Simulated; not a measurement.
# SiNO (doublet): PBE, BLYP, r2SCAN, B97M-V, PBE0, B3LYP over vertical spin and charge gaps and displaced geometries, cc-pVDZ, part 2 of 3

Gaussian basis; cc-pVDZ, all electrons in the functionals. Earlier steps stand in the parts before.

## 15. r2SCAN, displaced geometry v2

in.yaml

```yaml
crystal:
  periodic: [false, false, false]
  atoms:
    - {symbol: N, position_ang: [0.084376, 0.005225, 1.591298]}
    - {symbol: Si, position_ang: [-0.080498, 0.013599, -0.036909]}
    - {symbol: O, position_ang: [-0.003878, -0.018825, -1.554389]}
basis:
  gaussian: {orbitals: cc-pVDZ}
magnetization: {spin_polarized: true, initial_magnetization: 1}
hamiltonian: {xc: {name: r2SCAN}}
```

The run is started by

```bash
$ dft run in.yaml --threads 1 --pin off --events-out ev --progress --plain --max-ram 2393MiB
```

What it wrote (excerpt; [...] marks lines left out):

```text
Functional definition: r2SCAN
  name "r2SCAN"
  cite "Furness, Kaplan, Ning, Perdew & Sun, J. Phys. Chem. Lett. 11, 8208 (2020) doi:10.1021/acs.jpclett.0c02405"
  cite "Furness, Kaplan, Ning, Perdew & Sun, J. Phys. Chem. Lett. 11, 9248 (2020) doi:10.1021/acs.jpclett.0c03077"
  parent r2scan
[...]
571 factors; their error is unknown
[...]
mean field -11408.62935822 eV, -419.2593958678 hartree, gradient 1.8e-6 eV, S^2 0.760820; 4 other end points of the search recorded, 0 dependent functions left out
reference -11408.62936600 eV, -419.2593961538 hartree; 15, 14 occupied and 31, 32 virtual orbitals, 571 factors
Total energy: -11408.62936600 eV, -419.2593961538 hartree
```

It took 6.5 s on 1 thread of AMD EPYC 9R45, shared host.

From the report: ⟨S²⟩ of the determinant 0.761 (pure doublet: 0.75).

From charge 0, doublet: 0.000 eV.

## 16. B97M-V, charge 0, doublet

in.yaml

```yaml
crystal:
  periodic: [false, false, false]
  atoms:
    - {symbol: N, position_ang: [0.000000, 0.000000, 1.596300]}
    - {symbol: Si, position_ang: [0.000000, 0.000000, -0.043500]}
    - {symbol: O, position_ang: [0.000000, 0.000000, -1.552800]}
basis:
  gaussian: {orbitals: cc-pVDZ}
magnetization: {spin_polarized: true, initial_magnetization: 1}
hamiltonian: {xc: {name: B97M-V}}
```

The command is unchanged.

What it wrote (excerpt; [...] marks lines left out):

```text
Functional definition: B97M-V
  name "B97M-V"
  cite "Mardirossian & Head-Gordon, J. Chem. Phys. 142, 074111 (2015) doi:10.1063/1.4907719"
  cite "Becke, J. Chem. Phys. 107, 8554 (1997) doi:10.1063/1.475007"
  cite "Vydrov & Van Voorhis, J. Chem. Phys. 133, 244103 (2010) doi:10.1063/1.3521275"
  # Of w^i u^j: cxij and so on, Table III.
[...]
  gx(w, u) = cx00 + cx01*u + cx02*u^2 + (cx10 + cx11*u)*w
[...]
  gos(w, u) = cos00 + cos01*u + cos03*u^3 + cos10*w + cos32*w^3*u^2
[...]
      + integral(e_c_pw_mod_opposite_spin*gos(b97_w_opposite, b97_u_opposite)) + vv10(b, c)
571 factors; their error is unknown
[...]
mean field -11408.17965202 eV, -419.2428694697 hartree, gradient 8.7e-5 eV, S^2 0.758487; 2 other end points of the search recorded, 0 dependent functions left out
reference -11408.17968755 eV, -419.2428707755 hartree; 15, 14 occupied and 31, 32 virtual orbitals, 571 factors
Total energy: -11408.17968755 eV, -419.2428707755 hartree
```

Wall time 2.6 s (1 thread of AMD EPYC 9R45, shared host).

From the report: ⟨S²⟩ of the determinant 0.758 (pure doublet: 0.75).

## 17. B97M-V, charge 1, singlet

in.yaml: that of step 16 with these lines changed.

```diff
@@ -8,3 +8,4 @@
   gaussian: {orbitals: cc-pVDZ}
-magnetization: {spin_polarized: true, initial_magnetization: 1}
+total_charge: 1
+magnetization: {spin_polarized: true, initial_magnetization: 0}
 hamiltonian: {xc: {name: B97M-V}}
```

Launched as before.

What it wrote (excerpt; [...] marks lines left out):

```text
Functional definition: B97M-V
  name "B97M-V"
  cite "Mardirossian & Head-Gordon, J. Chem. Phys. 142, 074111 (2015) doi:10.1063/1.4907719"
  cite "Becke, J. Chem. Phys. 107, 8554 (1997) doi:10.1063/1.475007"
  cite "Vydrov & Van Voorhis, J. Chem. Phys. 133, 244103 (2010) doi:10.1063/1.3521275"
  # Of w^i u^j: cxij and so on, Table III.
[...]
  gx(w, u) = cx00 + cx01*u + cx02*u^2 + (cx10 + cx11*u)*w
[...]
  gos(w, u) = cos00 + cos01*u + cos03*u^3 + cos10*w + cos32*w^3*u^2
[...]
      + integral(e_c_pw_mod_opposite_spin*gos(b97_w_opposite, b97_u_opposite)) + vv10(b, c)
571 factors; their error is unknown
[...]
mean field -11397.05875411 eV, -418.8341840096 hartree, gradient 2.5e-5 eV, S^2 1.010544; 9 other end points of the search recorded, 0 dependent functions left out
reference -11397.05878896 eV, -418.8341852905 hartree; 14, 14 occupied and 32, 32 virtual orbitals, 571 factors
Total energy: -11397.05878896 eV, -418.8341852905 hartree
```

Run time: 12 s. Hardware: 1 thread of AMD EPYC 9R45, shared host.

From the report: ⟨S²⟩ of the determinant 1.011 (pure singlet: 0.00). The determinant is far from a pure spin state, so its energy mixes those of several spin states (harmless only where they are near-degenerate, as at dissociation).

From charge 0, doublet: +11.121 eV.

## 18. B97M-V, charge 1, triplet

in.yaml: that of step 17 with these lines changed.

```diff
@@ -9,3 +9,3 @@
 total_charge: 1
-magnetization: {spin_polarized: true, initial_magnetization: 0}
+magnetization: {spin_polarized: true, initial_magnetization: 2}
 hamiltonian: {xc: {name: B97M-V}}
```

The command is unchanged.

What it wrote (excerpt; [...] marks lines left out):

```text
Functional definition: B97M-V
  name "B97M-V"
  cite "Mardirossian & Head-Gordon, J. Chem. Phys. 142, 074111 (2015) doi:10.1063/1.4907719"
  cite "Becke, J. Chem. Phys. 107, 8554 (1997) doi:10.1063/1.475007"
  cite "Vydrov & Van Voorhis, J. Chem. Phys. 133, 244103 (2010) doi:10.1063/1.3521275"
  # Of w^i u^j: cxij and so on, Table III.
[...]
  gx(w, u) = cx00 + cx01*u + cx02*u^2 + (cx10 + cx11*u)*w
[...]
  gos(w, u) = cos00 + cos01*u + cos03*u^3 + cos10*w + cos32*w^3*u^2
[...]
      + integral(e_c_pw_mod_opposite_spin*gos(b97_w_opposite, b97_u_opposite)) + vv10(b, c)
571 factors; their error is unknown
[...]
mean field -11397.56700045 eV, -418.8528617180 hartree, gradient 2.1e-5 eV, S^2 2.026610; 0 other end points of the search recorded, 0 dependent functions left out
reference -11397.56703556 eV, -418.8528630085 hartree; 15, 13 occupied and 31, 33 virtual orbitals, 571 factors
Total energy: -11397.56703556 eV, -418.8528630085 hartree
```

Wall time 1.6 s (1 thread of AMD EPYC 9R45, shared host).

From the report: ⟨S²⟩ of the determinant 2.027 (pure triplet: 2.00).

From charge 0, doublet: +10.613 eV.

## 19. B97M-V, displaced geometry v1

in.yaml

```yaml
crystal:
  periodic: [false, false, false]
  atoms:
    - {symbol: N, position_ang: [-0.015433, -0.009008, 1.617940]}
    - {symbol: Si, position_ang: [-0.016266, -0.025151, -0.033013]}
    - {symbol: O, position_ang: [0.031698, 0.034159, -1.584927]}
basis:
  gaussian: {orbitals: cc-pVDZ}
magnetization: {spin_polarized: true, initial_magnetization: 1}
hamiltonian: {xc: {name: B97M-V}}
```

The command is unchanged.

What it wrote (excerpt; [...] marks lines left out):

```text
Functional definition: B97M-V
  name "B97M-V"
  cite "Mardirossian & Head-Gordon, J. Chem. Phys. 142, 074111 (2015) doi:10.1063/1.4907719"
  cite "Becke, J. Chem. Phys. 107, 8554 (1997) doi:10.1063/1.475007"
  cite "Vydrov & Van Voorhis, J. Chem. Phys. 133, 244103 (2010) doi:10.1063/1.3521275"
  # Of w^i u^j: cxij and so on, Table III.
[...]
  gx(w, u) = cx00 + cx01*u + cx02*u^2 + (cx10 + cx11*u)*w
[...]
  gos(w, u) = cos00 + cos01*u + cos03*u^3 + cos10*w + cos32*w^3*u^2
[...]
      + integral(e_c_pw_mod_opposite_spin*gos(b97_w_opposite, b97_u_opposite)) + vv10(b, c)
571 factors; their error is unknown
[...]
mean field -11408.21062474 eV, -419.2440076962 hartree, gradient 3.9e-6 eV, S^2 0.760053; 4 other end points of the search recorded, 0 dependent functions left out
reference -11408.21066012 eV, -419.2440089964 hartree; 15, 14 occupied and 31, 32 virtual orbitals, 571 factors
Total energy: -11408.21066012 eV, -419.2440089964 hartree
```

It took 20 s on 1 thread of AMD EPYC 9R45, shared host.

From the report: ⟨S²⟩ of the determinant 0.760 (pure doublet: 0.75).

From charge 0, doublet: -0.031 eV.

## 20. PBE0, charge 0, doublet

in.yaml

```yaml
crystal:
  periodic: [false, false, false]
  atoms:
    - {symbol: N, position_ang: [0.000000, 0.000000, 1.596300]}
    - {symbol: Si, position_ang: [0.000000, 0.000000, -0.043500]}
    - {symbol: O, position_ang: [0.000000, 0.000000, -1.552800]}
basis:
  gaussian: {orbitals: cc-pVDZ}
magnetization: {spin_polarized: true, initial_magnetization: 1}
hamiltonian: {xc: {name: PBE0}}
output: {forces: true, orbitals: {seedname: orbitals}}
```

Launched as before.

What it wrote:

```text
Functional definition: PBE0
  name "PBE0"
  cite "Adamo & Barone, J. Chem. Phys. 110, 6158 (1999) doi:10.1063/1.478522"
  cite "Perdew, Burke & Ernzerhof, Phys. Rev. Lett. 77, 3865 (1996) doi:10.1103/PhysRevLett.77.3865"
  parent pbe
  parameter a = 0.25
  parameter kappa = 0.804
  parameter beta = 0.06672455060314922
  exchange = (1 - a)*pbe_x(kappa = kappa, mu = beta*pi^2/3) + a*exact_x
  correlation = pbe_c(beta = beta)
450 factors; integrals over basis functions are off by at most 6.3e-4 eV
mean field evaluation 1: about -11395.4951 eV, gradient 4.4e1 eV
mean field evaluation 2: about -11355.7441 eV, gradient 1.0e2 eV
mean field evaluation 4: about -11403.1736 eV, gradient 9.1e0 eV
mean field evaluation 8: about -11403.6747 eV, gradient 1.6e-1 eV
mean field evaluation 16: about -11403.6749 eV, gradient 7.5e-5 eV
mean field -11403.67490334 eV, -419.0773230093 hartree, gradient 7.7e-5 eV, S^2 0.758092; 0 other end points of the search recorded, 0 dependent functions left out
the calculation of the forces begins
reference -11403.67492087 eV, -419.0773236535 hartree; 15, 14 occupied and 31, 32 virtual orbitals, 450 factors
Total energy: -11403.67492087 eV, -419.0773236535 hartree
Atom 0 at     0.000000     0.000000     1.596300 Å, force    -0.000000    -0.000000     0.781101 eV/Å
Atom 1 at     0.000000     0.000000    -0.043500 Å, force     0.000000     0.000000     0.989778 eV/Å
Atom 2 at     0.000000     0.000000    -1.552800 Å, force    -0.000000    -0.000000    -1.770879 eV/Å
Dipole moment:     0.000000    -0.000000     0.046335 e Å
```

Run time: 0.69 s. Hardware: 1 thread of AMD EPYC 9R45, shared host.

From the report: ⟨S²⟩ of the determinant 0.758 (pure doublet: 0.75).

## 21. PBE0, charge 0, quartet

in.yaml: that of step 20 with these lines changed.

```diff
@@ -8,3 +8,3 @@
   gaussian: {orbitals: cc-pVDZ}
-magnetization: {spin_polarized: true, initial_magnetization: 1}
+magnetization: {spin_polarized: true, initial_magnetization: 3}
 hamiltonian: {xc: {name: PBE0}}
```

Same command.

What it wrote:

```text
Functional definition: PBE0
  name "PBE0"
  cite "Adamo & Barone, J. Chem. Phys. 110, 6158 (1999) doi:10.1063/1.478522"
  cite "Perdew, Burke & Ernzerhof, Phys. Rev. Lett. 77, 3865 (1996) doi:10.1103/PhysRevLett.77.3865"
  parent pbe
  parameter a = 0.25
  parameter kappa = 0.804
  parameter beta = 0.06672455060314922
  exchange = (1 - a)*pbe_x(kappa = kappa, mu = beta*pi^2/3) + a*exact_x
  correlation = pbe_c(beta = beta)
450 factors; integrals over basis functions are off by at most 6.3e-4 eV
mean field evaluation 1: about -11393.7166 eV, gradient 4.2e1 eV
mean field evaluation 2: about -11295.3648 eV, gradient 1.3e2 eV
mean field evaluation 4: about -11400.5120 eV, gradient 8.7e0 eV
mean field evaluation 8: about -11400.9803 eV, gradient 3.2e-1 eV
mean field evaluation 16: about -11400.9811 eV, gradient 1.7e-4 eV
mean field -11400.98107148 eV, -418.9783265143 hartree, gradient 5.2e-5 eV, S^2 3.755455; 1 other end points of the search recorded, 0 dependent functions left out
the calculation of the forces begins
reference -11400.98108888 eV, -418.9783271538 hartree; 16, 13 occupied and 30, 33 virtual orbitals, 450 factors
Total energy: -11400.98108888 eV, -418.9783271538 hartree
Atom 0 at     0.000000     0.000000     1.596300 Å, force     0.000000    -0.000000     6.761459 eV/Å
Atom 1 at     0.000000     0.000000    -0.043500 Å, force    -0.000000     0.000000    -3.794325 eV/Å
Atom 2 at     0.000000     0.000000    -1.552800 Å, force     0.000000    -0.000000    -2.967133 eV/Å
Dipole moment:    -0.000000    -0.000000     0.450696 e Å
```

It took 0.69 s on 1 thread of AMD EPYC 9R45, shared host.

From the report: ⟨S²⟩ of the determinant 3.755 (pure quartet: 3.75).

From charge 0, doublet: +2.694 eV.

## 22. PBE0, charge 1, singlet

in.yaml: that of step 21 with these lines changed.

```diff
@@ -8,3 +8,4 @@
   gaussian: {orbitals: cc-pVDZ}
-magnetization: {spin_polarized: true, initial_magnetization: 3}
+total_charge: 1
+magnetization: {spin_polarized: true, initial_magnetization: 0}
 hamiltonian: {xc: {name: PBE0}}
```

Launched as before.

What it wrote:

```text
Functional definition: PBE0
  name "PBE0"
  cite "Adamo & Barone, J. Chem. Phys. 110, 6158 (1999) doi:10.1063/1.478522"
  cite "Perdew, Burke & Ernzerhof, Phys. Rev. Lett. 77, 3865 (1996) doi:10.1103/PhysRevLett.77.3865"
  parent pbe
  parameter a = 0.25
  parameter kappa = 0.804
  parameter beta = 0.06672455060314922
  exchange = (1 - a)*pbe_x(kappa = kappa, mu = beta*pi^2/3) + a*exact_x
  correlation = pbe_c(beta = beta)
448 factors; integrals over basis functions are off by at most 6.3e-4 eV
mean field evaluation 1: about -11372.7955 eV, gradient 6.6e1 eV
mean field evaluation 2: about -11199.2900 eV, gradient 1.4e2 eV
mean field evaluation 4: about -11387.5128 eV, gradient 2.7e1 eV
mean field evaluation 8: about -11391.0699 eV, gradient 6.1e-1 eV
mean field evaluation 16: about -11391.1498 eV, gradient 6.5e-5 eV
mean field evaluation 32: about -11392.5526 eV, gradient 5.9e-4 eV
mean field -11392.55257553 eV, -418.6685850013 hartree, gradient 1.5e-5 eV, S^2 1.014968; 6 other end points of the search recorded, 0 dependent functions left out
the calculation of the forces begins
reference -11392.55259351 eV, -418.6685856622 hartree; 14, 14 occupied and 32, 32 virtual orbitals, 448 factors
Total energy: -11392.55259351 eV, -418.6685856622 hartree
Atom 0 at     0.000000     0.000000     1.596300 Å, force    -0.000000     0.000000     4.346398 eV/Å
Atom 1 at     0.000000     0.000000    -0.043500 Å, force     0.000000    -0.000000    -3.165888 eV/Å
Atom 2 at     0.000000     0.000000    -1.552800 Å, force    -0.000000     0.000000    -1.180510 eV/Å
Dipole moment:     0.000000    -0.000000     0.534557 e Å
```

Run time: 1.7 s. Hardware: 1 thread of AMD EPYC 9R45, shared host.

From the report: ⟨S²⟩ of the determinant 1.015 (pure singlet: 0.00). The determinant is far from a pure spin state, so its energy mixes those of several spin states (harmless only where they are near-degenerate, as at dissociation).

From charge 0, doublet: +11.122 eV.

## 23. PBE0, charge 1, triplet

in.yaml: that of step 22 with these lines changed.

```diff
@@ -9,3 +9,3 @@
 total_charge: 1
-magnetization: {spin_polarized: true, initial_magnetization: 0}
+magnetization: {spin_polarized: true, initial_magnetization: 2}
 hamiltonian: {xc: {name: PBE0}}
```

Same command.

What it wrote:

```text
Functional definition: PBE0
  name "PBE0"
  cite "Adamo & Barone, J. Chem. Phys. 110, 6158 (1999) doi:10.1063/1.478522"
  cite "Perdew, Burke & Ernzerhof, Phys. Rev. Lett. 77, 3865 (1996) doi:10.1103/PhysRevLett.77.3865"
  parent pbe
  parameter a = 0.25
  parameter kappa = 0.804
  parameter beta = 0.06672455060314922
  exchange = (1 - a)*pbe_x(kappa = kappa, mu = beta*pi^2/3) + a*exact_x
  correlation = pbe_c(beta = beta)
450 factors; integrals over basis functions are off by at most 6.3e-4 eV
mean field evaluation 1: about -11375.1511 eV, gradient 6.6e1 eV
mean field evaluation 2: about -11205.2647 eV, gradient 1.4e2 eV
mean field evaluation 4: about -11391.3031 eV, gradient 1.8e1 eV
mean field evaluation 8: about -11392.9882 eV, gradient 2.9e-1 eV
mean field evaluation 16: about -11393.0717 eV, gradient 1.7e-3 eV
mean field -11393.07167150 eV, -418.6876614263 hartree, gradient 6.3e-5 eV, S^2 2.028607; 0 other end points of the search recorded, 0 dependent functions left out
the calculation of the forces begins
reference -11393.07168971 eV, -418.6876620955 hartree; 15, 13 occupied and 31, 33 virtual orbitals, 450 factors
Total energy: -11393.07168971 eV, -418.6876620955 hartree
Atom 0 at     0.000000     0.000000     1.596300 Å, force     0.000000    -0.000000     4.595931 eV/Å
Atom 1 at     0.000000     0.000000    -0.043500 Å, force    -0.000000     0.000000    -3.513376 eV/Å
Atom 2 at     0.000000     0.000000    -1.552800 Å, force     0.000000    -0.000000    -1.082555 eV/Å
Dipole moment:     0.000000    -0.000000     0.544755 e Å
```

Wall time 0.66 s (1 thread of AMD EPYC 9R45, shared host).

From the report: ⟨S²⟩ of the determinant 2.029 (pure triplet: 2.00).

From charge 0, doublet: +10.603 eV.

## 24. PBE0, displaced geometry v1

in.yaml

```yaml
crystal:
  periodic: [false, false, false]
  atoms:
    - {symbol: N, position_ang: [-0.015433, -0.009008, 1.617940]}
    - {symbol: Si, position_ang: [-0.016266, -0.025151, -0.033013]}
    - {symbol: O, position_ang: [0.031698, 0.034159, -1.584927]}
basis:
  gaussian: {orbitals: cc-pVDZ}
magnetization: {spin_polarized: true, initial_magnetization: 1}
hamiltonian: {xc: {name: PBE0}}
output: {forces: true, orbitals: {seedname: orbitals}}
```

The command is unchanged.

What it wrote:

```text
Functional definition: PBE0
  name "PBE0"
  cite "Adamo & Barone, J. Chem. Phys. 110, 6158 (1999) doi:10.1063/1.478522"
  cite "Perdew, Burke & Ernzerhof, Phys. Rev. Lett. 77, 3865 (1996) doi:10.1103/PhysRevLett.77.3865"
  parent pbe
  parameter a = 0.25
  parameter kappa = 0.804
  parameter beta = 0.06672455060314922
  exchange = (1 - a)*pbe_x(kappa = kappa, mu = beta*pi^2/3) + a*exact_x
  correlation = pbe_c(beta = beta)
450 factors; integrals over basis functions are off by at most 6.2e-4 eV
mean field evaluation 1: about -11395.5053 eV, gradient 4.4e1 eV
mean field evaluation 2: about -11349.7272 eV, gradient 1.1e2 eV
mean field evaluation 4: about -11403.1755 eV, gradient 9.3e0 eV
mean field evaluation 8: about -11403.6986 eV, gradient 1.7e-1 eV
mean field evaluation 16: about -11403.6990 eV, gradient 2.3e-4 eV
mean field evaluation 32: about -11403.6990 eV, gradient 3.0e-10 eV
mean field -11403.69895475 eV, -419.0782068821 hartree, gradient 1.4e-10 eV, S^2 0.759837; 1 other end points of the search recorded, 0 dependent functions left out
the calculation of the forces begins
reference -11403.69897205 eV, -419.0782075180 hartree; 15, 14 occupied and 31, 32 virtual orbitals, 450 factors
Total energy: -11403.69897205 eV, -419.0782075180 hartree
Atom 0 at    -0.015433    -0.009008     1.617940 Å, force    -0.032445    -0.046684     0.321000 eV/Å
Atom 1 at    -0.016266    -0.025151    -0.033013 Å, force     0.089702     0.127595    -1.051250 eV/Å
Atom 2 at     0.031698     0.034159    -1.584927 Å, force    -0.057257    -0.080911     0.730250 eV/Å
Dipole moment:    -0.024597    -0.036980     0.066970 e Å
```

Run time: 2.4 s. Hardware: 1 thread of AMD EPYC 9R45, shared host.

From the report: ⟨S²⟩ of the determinant 0.760 (pure doublet: 0.75).

From charge 0, doublet: -0.024 eV.

## 25. PBE0, displaced geometry v2

in.yaml

```yaml
crystal:
  periodic: [false, false, false]
  atoms:
    - {symbol: N, position_ang: [0.084376, 0.005225, 1.591298]}
    - {symbol: Si, position_ang: [-0.080498, 0.013599, -0.036909]}
    - {symbol: O, position_ang: [-0.003878, -0.018825, -1.554389]}
basis:
  gaussian: {orbitals: cc-pVDZ}
magnetization: {spin_polarized: true, initial_magnetization: 1}
hamiltonian: {xc: {name: PBE0}}
output: {orbitals: {seedname: orbitals}}
```

Launched as before.

What it wrote (excerpt; [...] marks lines left out):

```text
Functional definition: PBE0
  name "PBE0"
  cite "Adamo & Barone, J. Chem. Phys. 110, 6158 (1999) doi:10.1063/1.478522"
  cite "Perdew, Burke & Ernzerhof, Phys. Rev. Lett. 77, 3865 (1996) doi:10.1103/PhysRevLett.77.3865"
  parent pbe
[...]
450 factors; integrals over basis functions are off by at most 6.3e-4 eV
[...]
mean field -11403.66635831 eV, -419.0770089851 hartree, gradient 9.2e-6 eV, S^2 0.758708; 1 other end points of the search recorded, 0 dependent functions left out
reference -11403.66637555 eV, -419.0770096189 hartree; 15, 14 occupied and 31, 32 virtual orbitals, 450 factors
Total energy: -11403.66637555 eV, -419.0770096189 hartree
```

It took 1.5 s on 1 thread of AMD EPYC 9R45, shared host.

From the report: ⟨S²⟩ of the determinant 0.759 (pure doublet: 0.75).

From charge 0, doublet: +0.009 eV.

## 26. B3LYP, charge 0, doublet

in.yaml

```yaml
crystal:
  periodic: [false, false, false]
  atoms:
    - {symbol: N, position_ang: [0.000000, 0.000000, 1.596300]}
    - {symbol: Si, position_ang: [0.000000, 0.000000, -0.043500]}
    - {symbol: O, position_ang: [0.000000, 0.000000, -1.552800]}
basis:
  gaussian: {orbitals: cc-pVDZ}
magnetization: {spin_polarized: true, initial_magnetization: 1}
hamiltonian: {xc: {name: B3LYP}}
```

The command is unchanged.

What it wrote (excerpt; [...] marks lines left out):

```text
Functional definition: B3LYP
  name "B3LYP"
  cite "Stephens, Devlin, Chabalowski & Frisch, J. Phys. Chem. 98, 11623 (1994) doi:10.1021/j100096a001"
  cite "Becke, Phys. Rev. A 38, 3098 (1988) doi:10.1103/PhysRevA.38.3098"
  cite "Lee, Yang & Parr, Phys. Rev. B 37, 785 (1988) doi:10.1103/PhysRevB.37.785"
  cite "Vosko, Wilk & Nusair, Can. J. Phys. 58, 1200 (1980) doi:10.1139/p80-159"
[...]
450 factors; integrals over basis functions are off by at most 6.3e-4 eV
[...]
mean field -11411.40187128 eV, -419.3612838435 hartree, gradient 2.2e-5 eV, S^2 0.757926; 0 other end points of the search recorded, 0 dependent functions left out
reference -11411.40203188 eV, -419.3612897454 hartree; 15, 14 occupied and 31, 32 virtual orbitals, 450 factors
Total energy: -11411.40203188 eV, -419.3612897454 hartree
```

Run time: 0.57 s. Hardware: 1 thread of AMD EPYC 9R45, shared host.

From the report: ⟨S²⟩ of the determinant 0.758 (pure doublet: 0.75).

## 27. B3LYP, charge 0, quartet

in.yaml: that of step 26 with these lines changed.

```diff
@@ -8,3 +8,3 @@
   gaussian: {orbitals: cc-pVDZ}
-magnetization: {spin_polarized: true, initial_magnetization: 1}
+magnetization: {spin_polarized: true, initial_magnetization: 3}
 hamiltonian: {xc: {name: B3LYP}}
```

Launched as before.

What it wrote (excerpt; [...] marks lines left out):

```text
Functional definition: B3LYP
  name "B3LYP"
  cite "Stephens, Devlin, Chabalowski & Frisch, J. Phys. Chem. 98, 11623 (1994) doi:10.1021/j100096a001"
  cite "Becke, Phys. Rev. A 38, 3098 (1988) doi:10.1103/PhysRevA.38.3098"
  cite "Lee, Yang & Parr, Phys. Rev. B 37, 785 (1988) doi:10.1103/PhysRevB.37.785"
  cite "Vosko, Wilk & Nusair, Can. J. Phys. 58, 1200 (1980) doi:10.1139/p80-159"
[...]
450 factors; integrals over basis functions are off by at most 6.3e-4 eV
[...]
mean field -11408.66211716 eV, -419.2605997366 hartree, gradient 8.0e-5 eV, S^2 3.758851; 1 other end points of the search recorded, 0 dependent functions left out
reference -11408.66228028 eV, -419.2606057313 hartree; 16, 13 occupied and 30, 33 virtual orbitals, 450 factors
Total energy: -11408.66228028 eV, -419.2606057313 hartree
```

Run time: 0.57 s. Hardware: 1 thread of AMD EPYC 9R45, shared host.

From the report: ⟨S²⟩ of the determinant 3.759 (pure quartet: 3.75).

From charge 0, doublet: +2.740 eV.

(Part 2 of 3 ends here.)
